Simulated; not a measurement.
In PBEsol (plane waves, PAW), KBr in the rock salt structure (Fm-3m) relaxes to a = 6.550 Å. K has 6 nearest neighbours from 3.28 Å (octahedral); Br has 6 nearest neighbours from 3.28 Å (octahedral). Its formation energy from the elements is -1.74 eV/atom, with no fitted shifts.

The Kohn–Sham gap is 4.34 eV (direct). The valence maximum lies at Γ and the conduction minimum at Γ. The screened hybrid HSE06 puts the gap at 5.67 eV. Gap from PBEsol with spin–orbit coupling: 4.17 eV. The electron mass is 0.37 mₑ (isotropic).

The bulk modulus is 15.4 GPa. The relaxed-ion elastic constants in GPa are C11 = 36.6, C12 = 4.8, C44 = 5.0. The elastic constants imply a Debye temperature near 172 K. Perturbation theory gives ε∞ = 2.62. Born charges are K +1.12, Br -1.12 e.

Measured, for comparison: gap (eV) 7.40 [temperature not stated; as given in arXiv:cond-mat/9809176] against 4.34 (4.17 with spin–orbit coupling); HSE06 5.67; a (Å) 6.541 [0 K or low temperature; as given in Klaus Doll, Hermann Stoll, Physical review. B, Condensed matter (1998), arXiv:cond-mat/9801031] against 6.550; B₀ (GPa) 17.9 [0 K or low temperature; 0 K; as given in Klaus Doll, Hermann Stoll, Physical review. B, Condensed matter (1998), arXiv:cond-mat/9801031] against 15.4. The calculation is for a static lattice.

The cell was relaxed with PBEsol under the symmetry of its start. The references are the lowest solids computed at this level, not always the standard phases. Spin–orbit coupling is left out wherever it is not named.

Potentials: the later of the program's two PAW sets.
